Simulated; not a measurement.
System: chalcopyrite CdSnP₂. Method: PBEsol (plane waves, PAW).

Settings: plane-wave cutoff 520 eV, 8×8×8 k mesh, Fermi–Dirac smearing 0.01 eV, scalar-relativistic PAW data made under PBE.

Cell (relaxed at this level):

```
CdSnP2
1.0
   -2.94362     2.94362     5.78303
    2.94362    -2.94362     5.78303
    2.94362     2.94362    -5.78303
Cd Sn P
2 2 4
Direct
  0.00000   0.00000   0.00000
  0.75000   0.25000   0.50000
  0.50000   0.50000   0.00000
  0.25000   0.75000   0.50000
  0.87500   0.87110   0.49610
  0.12890   0.62500   0.00390
  0.37500   0.37890   0.50390
  0.62110   0.12500   0.99610
```

**Question.** What does this level give for the bulk modulus, band gap and pressure derivative B′ of the bulk modulus?

**Answer.** 
- bulk modulus = 64.9 GPa
- band gap = 0.35 eV
- pressure derivative B′ of the bulk modulus = 4.7

Measured, for comparison: band gap 1.17 eV (temperature not stated, no zero-point or thermal correction, direct or pseudo-direct at Γ; as tabulated in Ghosh et al. (2024), arXiv:2401.16805).

Note: the relaxation could not lower the start's symmetry, so the cell can be a saddle point above a distorted one; the bulk modulus comes from volumes at which shape and atoms were relaxed.

Spin–orbit coupling is not included.

Computed values are for the static lattice.

The result took roughly 25 core-minutes.
